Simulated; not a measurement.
Question: C (graphite, P6_3/mmc) is relaxed with plane-wave PAW r²SCAN+D4. What lattice parameters of the conventional cell result?

Answer: a = 2.453 Å, c = 6.769 Å.

Question: Is it a metal or does it have a gap at this level?

Answer: No gap at this level.

Measured, for comparison: c (Å) 6.670 [0 K or low temperature; as given in Kristian Berland, Øyvind Borck, Per Hyldgaard, Computer Physics Communications (2010), arXiv:1007.3305] against 6.769. The calculation is for a static lattice.

The cell was relaxed with r²SCAN+D4 under the symmetry of its start; of distortions, only those at the zone centre were tested.

Potentials: the later of the program's two PAW sets.
